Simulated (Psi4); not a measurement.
# N2 (nitrogen): a chain of runs

We compute a structure relaxation (MP2/def2-TZVP), then the harmonic vibrations of N2 (nitrogen). 

The results are computed with Psi4 1.11.

**The experiment to reproduce.**

Huber and Herzberg, Constants of Diatomic Molecules quotes, for the gas: bond length 1.09769 Å.

How close the calculation comes is told below.

## (1) The structure to begin with

The species is N2 (2 atoms), meant as a singlet with charge 0. SMILES: `N#N`. The shape is that of a PBE0-D4/def2-TZVP optimisation. The run starts from this shape.

Bond lengths: N1–N2 1.090 Å.

## (2) A structure relaxation at MP2/def2-TZVP (density fitting, density fitting for correlation) (run 1)

n2_ase.py reads:

```python
import numpy as np
from ase.calculators.psi4 import Psi4
from ase import Atoms
from ase.optimize import BFGS

mol = Atoms(['N', 'N'], positions=[
    [0.465500, -0.150300, 0.239800],
    [-0.465500, 0.150300, -0.239800],
])
calc = Psi4(atoms=mol, method='mp2', basis='def2-TZVP', memory='1600MB', num_threads=1, charge=0, multiplicity=1, label='calc')
calc.psi4.set_options({'num_frozen_docc': 2})
mol.calc = calc

opt = BFGS(mol)
done = opt.run(fmax=0.01, steps=40)
print('converged:', done)
for s, p in zip(mol.symbols, mol.positions):
    print(f'{s:2s} {p[0]:12.6f} {p[1]:12.6f} {p[2]:12.6f}')
```

The run is started by

```
$ python n2_ase.py
```

calc.dat:

```text
[...]
  Running in c1 symmetry.
[...]
  Nuclear repulsion =   23.299639051789221
[...]
  Multiplicity = 1
[...]
  Nalpha       = 7
  Nbeta        = 7
[...]
    Number of basis functions: 62
[...]
   @DF-RHF iter   1:  -108.97799954773024   -9.40632e-01   1.79927e-03 ADIIS/DIIS
[...]
   @DF-RHF iter  10:  -108.98435971758406   -8.52651e-14   3.43176e-11 DIIS
[...]
    Orbital Energies [Eh]
    ---------------------
    Doubly Occupied:
       1A    -15.689033     2A    -15.685800     3A     -1.460399
       4A     -0.783469     5A     -0.632754     6A     -0.607612
       7A     -0.607612
[...]
  @DF-RHF Final Energy:  -108.98435971758406
   => Energetics <=
    Nuclear Repulsion Energy =             23.2996390517892209
    One-Electron Energy =                -193.6346427954968021
    Two-Electron Energy =                  61.3506440261235255
    Total Energy =                       -108.9843597175840557
[...]
 Multipole Moments:
 ------------------------------------------------------------------------------------
     Multipole            Electronic (a.u.)      Nuclear  (a.u.)        Total (a.u.)
 ------------------------------------------------------------------------------------
 L = 1.  Multiply by 2.5417464519 to convert [e a0] to [Debye]
 Dipole X            :          0.0000000           -0.0000000            0.0000000
 Dipole Y            :         -0.0000000            0.0000000           -0.0000000
 Dipole Z            :          0.0000000            0.0000000            0.0000000
 Magnitude           :                                                    0.0000000
[...]
  -Total Gradient:
     Atom            X                  Y                   Z
    ------   -----------------  -----------------  -----------------
       1        0.000134632607    -0.000043469994     0.000069355312
       2       -0.000134632606     0.000043469994    -0.000069355312
[...]
```

The script printed:

```text
Step     Time          Energy          fmax
BFGS:    0 hh:mm:ss    -2975.825072        3.177599
BFGS:    1 hh:mm:ss    -2975.624576        6.363689
BFGS:    2 hh:mm:ss    -2975.857914        0.843581
BFGS:    3 hh:mm:ss    -2975.860563        0.285276
BFGS:    4 hh:mm:ss    -2975.860886        0.008102
converged: True
N      0.475464    -0.153517     0.244933
N     -0.475464     0.153517    -0.244933
```

It took 2.9 s on 1 thread of Intel Xeon 6975P-C (Granite Rapids), shared host; peak memory 0.23 GiB.

Step by step:

```csv
step,energy from the first frame kept (eV),largest force (eV/Å)
0,0.0000,3.1776
1,0.2005,6.3637
2,-0.0328,0.8436
3,-0.0355,0.2853
4,-0.0358,0.0081
```

After the run. Bond lengths: N1–N2 1.113 Å.

## (3) Vibrational wavenumbers at MP2/def2-TZVP (density fitting, density fitting for correlation) (run 2)

n2.sdf reads:

```

     RDKit          3D

  2  1  0  0  0  0  0  0  0  0999 V2000
    0.4755   -0.1535    0.2449 N   0  0  0  0  0  0  0  0  0  0  0  0
   -0.4755    0.1535   -0.2449 N   0  0  0  0  0  0  0  0  0  0  0  0
  2  1  3  0
M  END
$$$$
```

n2_ase.py reads:

```python
import numpy as np
from ase.calculators.psi4 import Psi4
from ase.io import read
from ase.vibrations import Vibrations

a = read('n2.sdf')
calc = Psi4(atoms=a, method='mp2', basis='def2-TZVP', memory='1600MB', num_threads=1, charge=0, multiplicity=1, label='n2')
calc.psi4.set_options({'num_frozen_docc': 2})
a.calc = calc

vib = Vibrations(a, delta=0.02)
vib.run()
vib.summary()
```

The run is started by

```
$ python n2_ase.py
```

n2.dat:

```text
[...]
  Running in c1 symmetry.
[...]
  Nuclear repulsion =   23.481772566771632
[...]
  Multiplicity = 1
[...]
  Nalpha       = 7
  Nbeta        = 7
[...]
    Number of basis functions: 62
[...]
   @DF-RHF iter   1:  -108.98029116492245   -9.21317e-01   1.81123e-03 DIIS/ADIIS
[...]
   @DF-RHF iter  10:  -108.98661106399129   -7.10543e-14   3.51572e-11 DIIS
[...]
    Orbital Energies [Eh]
    ---------------------
    Doubly Occupied:
       1A    -15.685973     2A    -15.682576     3A     -1.466651
       4A     -0.780666     5A     -0.633554     6A     -0.611218
       7A     -0.611218
[...]
  @DF-RHF Final Energy:  -108.98661106399129
   => Energetics <=
    Nuclear Repulsion Energy =             23.4817725667716317
    One-Electron Energy =                -193.9930561080652751
    Two-Electron Energy =                  61.5246724773023459
    Total Energy =                       -108.9866110639912904
[...]
 Multipole Moments:
 ------------------------------------------------------------------------------------
     Multipole            Electronic (a.u.)      Nuclear  (a.u.)        Total (a.u.)
 ------------------------------------------------------------------------------------
 L = 1.  Multiply by 2.5417464519 to convert [e a0] to [Debye]
 Dipole X            :         -0.0000000            0.0000000           -0.0000000
 Dipole Y            :          0.0000000            0.0000000            0.0000000
 Dipole Z            :         -0.0000000            0.0000000           -0.0000000
 Magnitude           :                                                    0.0000000
[...]
  -Total Gradient:
     Atom            X                  Y                   Z
    ------   -----------------  -----------------  -----------------
       1       -0.018470843766     0.005962722446    -0.009124713344
       2        0.018470843766    -0.005962722446     0.009124713344
[...]
```

The script printed:

```text
---------------------
  #    meV     cm^-1
---------------------
  0    5.4i     43.3i
  1    0.0i      0.0i
  2    0.0i      0.0i
  3    0.0       0.0
  4    1.9      15.2
  5  272.5    2197.5
---------------------
Zero-point energy: 0.137 eV
```

Run time: 6.3 s. Hardware: 1 thread of Intel Xeon 6975P-C (Granite Rapids), shared host; peak memory 0.26 GiB.

## (4) Results

| quantity | value |
| --- | --- |
| run 1, MP2/def2-TZVP: total energy at the end | -109.36087 Eh |
| run 1, MP2/def2-TZVP: correlation energy (2 core orbitals frozen) | -376.5 mEh |
| run 1, MP2/def2-TZVP: bond length | 1.113 Å |

The optimisation (run 1, MP2/def2-TZVP) took 4 steps and changed the energy by -0.036 eV. Experiment gives 1.098 Å for the bond length (Huber and Herzberg, Constants of Diatomic Molecules), so the computed value is 0.015 Å (1.4 %) too high.
